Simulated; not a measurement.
# SiP+ (triplet): from Hartree-Fock to the top rungs at distance Si1–P2 = 7.515 Å, 6-31G, part 2 of 3

Gaussian basis; 6-31G, core rule «outside noble gas», up to 10 orbitals frozen.

## (8) CISDTQ

Contents of in.yaml:

```yaml
crystal:
  periodic: [false, false, false]
  atoms:
    - {symbol: Si, position_ang: [0.000000, 0.000000, 0.000000]}
    - {symbol: P, position_ang: [0.000000, 0.000000, 7.515000]}
basis:
  gaussian: {orbitals: 6-31G}
total_charge: 1
magnetization: {spin_polarized: false, initial_magnetization: 2}
correlation: {active_space: {ras: {orbitals: [3, 2, 11], electrons: 8, max_holes: 4, max_particles: 4}, fixed_orbitals: true}}
```

Command:

```
$ dft run in.yaml --threads 1 --pin off --events-out ev --progress --plain --max-ram 2393MiB
```

Standard output (excerpt; [...] marks lines left out):

```text
Functional definition: HF
  name "HF"
  cite "Fock, Z. Phys. 61, 126 (1930) doi:10.1007/BF01340294"
  parent pbe
[...]
280 factors; integrals over basis functions are off by at most 1.8e-4 eV
[...]
mean field -17119.88478897 eV, -629.1441617199 hartree, gradient 2.5e-10 eV, S^2 2.000000; 29 other end points of the search recorded, 0 dependent functions left out
reference -17119.88478897 eV, -629.1441617199 hartree; 15, 13 occupied and 11, 13 virtual orbitals, 280 factors
state -17123.63415685 eV, -629.2819484482 hartree
Total energy: -17123.63415685 eV, -629.2819484482 hartree
```

Run time: 4.5 s. Hardware: 1 thread of Arm Neoverse V2, shared host.

From the report: 142,534 determinants.

## (9) CCSDTQ on ROHF

Changes to in.yaml since step 8:

```diff
@@ -9,2 +9,2 @@
 magnetization: {spin_polarized: false, initial_magnetization: 2}
-correlation: {active_space: {ras: {orbitals: [3, 2, 11], electrons: 8, max_holes: 4, max_particles: 4}, fixed_orbitals: true}}
+correlation: {method: ccsdtq, electrons: outside_noble_gas}
```

The command is unchanged.

Standard output:

```text
Functional definition: HF
  name "HF"
  cite "Fock, Z. Phys. 61, 126 (1930) doi:10.1007/BF01340294"
  parent pbe
  exchange = exact_x
  correlation = 0
461 factors; integrals over basis functions are off by at most 2.9e-8 eV
mean field evaluation 1: about -17107.7424 eV, gradient 1.8e1 eV
mean field evaluation 2: about -17107.7444 eV, gradient 1.8e1 eV
mean field evaluation 4: about -17068.3836 eV, gradient 3.4e1 eV
mean field evaluation 8: about -17119.4597 eV, gradient 7.1e0 eV
mean field evaluation 16: about -17117.0576 eV, gradient 1.2e1 eV
mean field evaluation 32: about -17119.8797 eV, gradient 9.9e-2 eV
mean field evaluation 64: about -17119.8842 eV, gradient 5.2e-3 eV
mean field evaluation 96: about -17118.7861 eV, gradient 3.7e0 eV
mean field evaluation 128: about -17119.8433 eV, gradient 1.7e-2 eV
mean field evaluation 160: about -17119.8440 eV, gradient 1.7e-2 eV
mean field evaluation 192: about -17119.8835 eV, gradient 3.3e-2 eV
mean field evaluation 224: about -17119.8106 eV, gradient 4.5e-2 eV
mean field evaluation 256: about -17119.8843 eV, gradient 2.1e-4 eV
mean field evaluation 288: about -17119.8447 eV, gradient 8.7e-3 eV
mean field evaluation 320: about -17119.8848 eV, gradient 2.8e-3 eV
mean field evaluation 352: about -17119.8442 eV, gradient 2.7e-1 eV
mean field evaluation 384: about -17119.8867 eV, gradient 2.8e-4 eV
mean field evaluation 416: about -17119.8770 eV, gradient 4.0e-1 eV
mean field evaluation 448: about -17119.8439 eV, gradient 3.3e-2 eV
mean field evaluation 480: about -17119.0100 eV, gradient 4.6e0 eV
mean field evaluation 512: about -17119.8106 eV, gradient 1.1e-2 eV
mean field evaluation 544: about -17118.8120 eV, gradient 6.1e0 eV
mean field evaluation 576: about -17119.8513 eV, gradient 4.3e-2 eV
mean field evaluation 608: about -17119.8106 eV, gradient 1.5e-4 eV
mean field evaluation 640: about -17118.3538 eV, gradient 4.3e-1 eV
mean field evaluation 672: about -17117.9313 eV, gradient 7.3e-2 eV
mean field evaluation 704: about -17119.8799 eV, gradient 2.5e-1 eV
mean field evaluation 736: about -17119.8667 eV, gradient 1.2e0 eV
mean field evaluation 768: about -17119.8443 eV, gradient 8.4e-2 eV
mean field evaluation 800: about -17119.8419 eV, gradient 2.2e-1 eV
mean field evaluation 832: about -17119.8067 eV, gradient 3.2e-2 eV
mean field evaluation 864: about -17119.8106 eV, gradient 4.8e-2 eV
mean field evaluation 896: about -17118.4569 eV, gradient 6.5e-2 eV
mean field evaluation 928: about -17118.3510 eV, gradient 1.5e-3 eV
mean field evaluation 960: about -17119.8152 eV, gradient 2.1e0 eV
mean field evaluation 992: about -17119.8106 eV, gradient 3.0e-3 eV
mean field evaluation 1024: about -17119.8794 eV, gradient 1.0e0 eV
mean field evaluation 1056: about -17119.8448 eV, gradient 6.5e-4 eV
mean field evaluation 1088: about -17119.7858 eV, gradient 5.5e-1 eV
mean field evaluation 1120: about -17117.9194 eV, gradient 4.3e-3 eV
mean field evaluation 1152: about -17117.8840 eV, gradient 6.4e-2 eV
mean field evaluation 1184: about -17119.1717 eV, gradient 3.6e0 eV
mean field evaluation 1216: about -17119.8848 eV, gradient 1.3e-1 eV
mean field evaluation 1248: about -17119.8025 eV, gradient 5.9e-1 eV
mean field evaluation 1280: about -17119.7478 eV, gradient 1.2e0 eV
mean field evaluation 1312: about -17118.4491 eV, gradient 1.8e0 eV
mean field evaluation 1344: about -17117.9247 eV, gradient 8.8e-2 eV
mean field evaluation 1376: about -17117.8517 eV, gradient 1.9e0 eV
mean field evaluation 1408: about -17119.8439 eV, gradient 7.8e-4 eV
mean field evaluation 1440: about -17119.8847 eV, gradient 6.5e-2 eV
mean field evaluation 1472: about -17119.8624 eV, gradient 6.3e-1 eV
mean field evaluation 1504: about -17119.8438 eV, gradient 4.3e-2 eV
mean field evaluation 1536: about -17118.4546 eV, gradient 2.4e-2 eV
mean field evaluation 1568: about -17117.9247 eV, gradient 5.5e-3 eV
mean field evaluation 1600: about -17117.8747 eV, gradient 4.8e-4 eV
mean field evaluation 1632: about -17119.8448 eV, gradient 1.8e-3 eV
mean field evaluation 1664: about -17119.8843 eV, gradient 4.9e-3 eV
mean field evaluation 1696: about -17119.2371 eV, gradient 4.2e0 eV
mean field evaluation 1728: about -17119.8106 eV, gradient 3.9e-2 eV
mean field evaluation 1760: about -17118.4540 eV, gradient 2.8e-2 eV
mean field evaluation 1792: about -17117.9236 eV, gradient 1.3e-3 eV
mean field evaluation 1824: about -17119.8439 eV, gradient 3.1e-6 eV
mean field evaluation 1856: about -17119.8106 eV, gradient 2.0e-3 eV
mean field evaluation 1888: about -17119.8912 eV, gradient 1.2e-1 eV
mean field evaluation 1920: about -17119.8904 eV, gradient 4.4e-1 eV
mean field evaluation 1952: about -17119.8065 eV, gradient 8.3e-2 eV
mean field evaluation 1984: about -17118.3532 eV, gradient 7.4e-2 eV
mean field evaluation 2016: about -17117.9193 eV, gradient 8.9e-2 eV
mean field evaluation 2048: about -17119.8890 eV, gradient 6.2e-1 eV
mean field evaluation 2080: about -17119.8415 eV, gradient 2.1e0 eV
mean field evaluation 2112: about -17119.8435 eV, gradient 1.7e-1 eV
mean field evaluation 2144: about -17119.4035 eV, gradient 3.3e0 eV
mean field evaluation 2176: about -17119.8066 eV, gradient 6.9e-5 eV
mean field evaluation 2208: about -17117.9314 eV, gradient 7.7e-2 eV
mean field evaluation 2240: about -17117.9236 eV, gradient 2.8e-4 eV
mean field evaluation 2272: about -17119.8060 eV, gradient 1.2e-6 eV
mean field -17119.88479841 eV, -629.1441620668 hartree, gradient 7.4e-11 eV, S^2 2.000000; 41 other end points of the search recorded, 0 dependent functions left out
[... 7 lines left out ...]
determinant -17119.88479841 eV, -629.1441620668 hartree, with singles and doubles -17121.65577849 eV, -629.2092443843 hartree
determinant -17119.88428392 eV, -629.1441431596 hartree, with singles and doubles -17121.65531908 eV, -629.2092275015 hartree
determinant -17119.87921631 eV, -629.1439569286 hartree, with singles and doubles -17121.68938512 eV, -629.2104794051 hartree
determinant -17119.84480134 eV, -629.1426922018 hartree, with singles and doubles -17121.67266852 eV, -629.2098650814 hartree
determinant -17119.84391269 eV, -629.1426595442 hartree, with singles and doubles -17121.67387821 eV, -629.2099095370 hartree
determinant -17119.84371979 eV, -629.1426524553 hartree, with singles and doubles -17121.67585089 eV, -629.2099820315 hartree
determinant -17119.81064957 eV, -629.1414371473 hartree, with singles and doubles -17121.66518135 eV, -629.2095899331 hartree
determinant -17119.80659699 eV, -629.1412882179 hartree, with singles and doubles -17121.66568344 eV, -629.2096083848 hartree
determinant -17119.80602993 eV, -629.1412673787 hartree, with singles and doubles -17121.66937326 eV, -629.2097439830 hartree
determinant -17118.85069032 eV, -629.1061592956 hartree, with singles and doubles -17122.09356169 eV, -629.2253326204 hartree
determinant -17118.46189570 eV, -629.0918713567 hartree, with no singles and doubles
determinant -17118.45399614 eV, -629.0915810533 hartree, with no singles and doubles
determinant -17118.35431747 eV, -629.0879179299 hartree, with no singles and doubles
determinant -17118.35320428 eV, -629.0878770207 hartree, with no singles and doubles
determinant -17118.35100228 eV, -629.0877960987 hartree, with no singles and doubles
determinant -17117.92474536 eV, -629.0721314460 hartree, with singles and doubles -17119.61239286 eV, -629.1341513475 hartree
determinant -17117.92363491 eV, -629.0720906377 hartree, with singles and doubles -17119.70072678 eV, -629.1373975591 hartree
determinant -17117.91940853 eV, -629.0719353209 hartree, with singles and doubles -17119.72864968 eV, -629.1384237069 hartree
determinant -17117.87466879 eV, -629.0702911659 hartree, with singles and doubles -17119.59627673 eV, -629.1335590907 hartree
determinant -17117.86919234 eV, -629.0700899101 hartree, with singles and doubles -17119.67787087 eV, -629.1365576200 hartree
determinant -17119.88479841 eV, -629.1441620668 hartree, with singles and doubles -17121.70597797 eV, -629.2110891813 hartree
determinant -17119.88428392 eV, -629.1441431596 hartree, with singles and doubles -17121.70573552 eV, -629.2110802714 hartree
determinant -17119.87921631 eV, -629.1439569286 hartree, with singles and doubles -17121.70295762 eV, -629.2109781854 hartree
determinant -17119.84480134 eV, -629.1426922018 hartree, with singles and doubles -17121.68744742 eV, -629.2104081961 hartree
determinant -17119.84391269 eV, -629.1426595442 hartree, with singles and doubles -17121.68683236 eV, -629.2103855929 hartree
determinant -17119.84371979 eV, -629.1426524553 hartree, with singles and doubles -17121.68701184 eV, -629.2103921889 hartree
determinant -17119.81064957 eV, -629.1414371473 hartree, with singles and doubles -17121.67523766 eV, -629.2099594958 hartree
determinant -17119.80659699 eV, -629.1412882179 hartree, with singles and doubles -17121.67440323 eV, -629.2099288309 hartree
determinant -17119.80602993 eV, -629.1412673787 hartree, with singles and doubles -17121.67420574 eV, -629.2099215735 hartree
determinant -17118.85069032 eV, -629.1061592956 hartree, with singles and doubles -17123.64942837 eV, -629.2825096660 hartree
[... 1 line left out ...]
determinant -17117.17235417 eV, -629.0444815797 hartree, with singles and doubles -17122.28187706 eV, -629.2322530826 hartree
determinant -17117.17235417 eV, -629.0444815797 hartree, with singles and doubles -17123.64631681 eV, -629.2823953183 hartree
unrestricted determinant -17122.39037462 eV, -629.2362402943 hartree, S^2 3.0002
10 core orbitals not correlated: weight in the atoms' cores, before any rotation towards them, 1.000 or more for the frozen orbitals, at most 0.000 for the correlated occupied ones
[... 1 line left out ...]
second order -2.55870532 eV of doubles, -0.06163503 eV of singles
[... 299 lines left out ...]
the amplitudes didn't converge, or were refused; trying again from first-order amplitudes
[... 299 lines left out ...]
Error: not converged in 300 cycles: update norm 5.452e-2, energy change 3.117e-1 eV
```

Wall time 4 min (1 thread of Arm Neoverse V2, shared host); peak memory 0.26 GiB.

The run did not converge; it gives no energy for the table.

## (10) CCSDTQ on UHF

Changes to in.yaml since step 9:

```diff
@@ -8,3 +8,3 @@
 total_charge: 1
-magnetization: {spin_polarized: false, initial_magnetization: 2}
+magnetization: {spin_polarized: true, initial_magnetization: 2}
 correlation: {method: ccsdtq, electrons: outside_noble_gas}
```

Same command.

Standard output (excerpt; [...] marks lines left out):

```text
Functional definition: HF
  name "HF"
  cite "Fock, Z. Phys. 61, 126 (1930) doi:10.1007/BF01340294"
  parent pbe
[...]
461 factors; integrals over basis functions are off by at most 2.9e-8 eV
[...]
mean field -17122.39037462 eV, -629.2362402943 hartree, gradient 2.9e-6 eV, S^2 3.000237; 26 other end points of the search recorded, 0 dependent functions left out
[...]
10 core orbitals not correlated: weight in the atoms' cores, before any rotation towards them, 1.000 or more for the frozen orbitals, at most 0.000 for the correlated occupied ones
reference -17122.39037462 eV, -629.2362402943 hartree; 5, 3 occupied and 11, 13 virtual orbitals, 461 factors
second order -0.79551521 eV of doubles, -0.00000000 eV of singles
cycle   1  -1.07790236 eV  change   -2.8e-1 eV  update   5.5e-2
[...]
cycle  86  -1.26256988 eV  change   1.1e-14 eV  update   9.3e-7
Total energy: -17123.65294450 eV, -629.2826388816 hartree
```

Run time: 59 s. Hardware: 1 thread of Arm Neoverse V2, shared host.

From the report: ⟨S²⟩ of the determinant 3.000 (pure triplet: 2.00); correlation -1.2626 eV; T1 0.005; largest double amplitude 0.12. The determinant is far from a pure spin state, so its energy mixes those of several spin states (harmless only where they are near-degenerate, as at dissociation).

## (11) CASSCF and MRCISD+Q, 4 electrons in 4 orbitals

Contents of in.yaml:

```yaml
crystal:
  periodic: [false, false, false]
  atoms:
    - {symbol: Si, position_ang: [0.000000, 0.000000, 0.000000]}
    - {symbol: P, position_ang: [0.000000, 0.000000, 7.515000]}
basis:
  gaussian: {orbitals: 6-31G}
total_charge: 1
magnetization: {spin_polarized: false, initial_magnetization: 2}
correlation: {method: fic_mrcisd_q, electrons: outside_noble_gas, active_space: {window: {electrons: 4, orbitals: 4}}}
```

The command is unchanged.

Standard output (excerpt; [...] marks lines left out):

```text
Functional definition: HF
  name "HF"
  cite "Fock, Z. Phys. 61, 126 (1930) doi:10.1007/BF01340294"
  parent pbe
[...]
280 factors; integrals over basis functions are off by at most 1.8e-4 eV
[...]
mean field -17119.88478897 eV, -629.1441617199 hartree, gradient 7.0e-7 eV, S^2 2.000000; 29 other end points of the search recorded, 0 dependent functions left out
[...]
contracted CI cycle  12: correlation -1.30511055 eV, -0.0479619281 hartree, residual 1.90e-3 eV
contracted CI cycle  13: correlation -1.30511068 eV, -0.0479619330 hartree, residual 8.99e-4 eV
state -17120.25273183 eV, -629.1576833708 hartree; corrected -17121.67809409 eV, -629.2100644676 hartree
state -17122.38797154 eV, -629.2361519829 hartree; corrected -17123.68201980 eV, -629.2837073790 hartree
[...]
Total energy: -17123.68201980 eV, -629.2837073790 hartree
```

It took 4.8 s on 1 thread of Arm Neoverse V2, shared host.

From the report: 10 determinants; active occupations 1.00, 1.00, 1.00, 1.00.

## (12) CASSCF and NEVPT2, 4 electrons in 4 orbitals

Changes to in.yaml since step 11:

```diff
@@ -9,2 +9,2 @@
 magnetization: {spin_polarized: false, initial_magnetization: 2}
-correlation: {method: fic_mrcisd_q, electrons: outside_noble_gas, active_space: {window: {electrons: 4, orbitals: 4}}}
+correlation: {method: sc_nevpt2, electrons: outside_noble_gas, active_space: {window: {electrons: 4, orbitals: 4}}}
```

Launched as before.

Standard output (excerpt; [...] marks lines left out):

```text
Functional definition: HF
  name "HF"
  cite "Fock, Z. Phys. 61, 126 (1930) doi:10.1007/BF01340294"
  parent pbe
[...]
280 factors; integrals over basis functions are off by at most 1.8e-4 eV
[...]
mean field -17119.88478897 eV, -629.1441617199 hartree, gradient 7.0e-7 eV, S^2 2.000000; 29 other end points of the search recorded, 0 dependent functions left out
reference -17119.88478897 eV, -629.1441617199 hartree; 15, 13 occupied and 11, 13 virtual orbitals, 280 factors
state -17122.38797154 eV, -629.2361519829 hartree
state -17122.38797154 eV, -629.2361519829 hartree; corrected -17123.16635953 eV, -629.2647572137 hartree
state -17120.25273183 eV, -629.1576833708 hartree
state -17120.25273183 eV, -629.1576833708 hartree; corrected -17121.05584165 eV, -629.1871971122 hartree
state -17122.38797154 eV, -629.2361519829 hartree; corrected -17123.16635953 eV, -629.2647572137 hartree
[...]
Total energy: -17123.16635953 eV, -629.2647572137 hartree
```

It took 4.5 s on 1 thread of Arm Neoverse V2, shared host.

From the report: 10 determinants; active occupations 1.00, 1.00, 1.00, 1.00.

(Continued in part 3 of 3.)
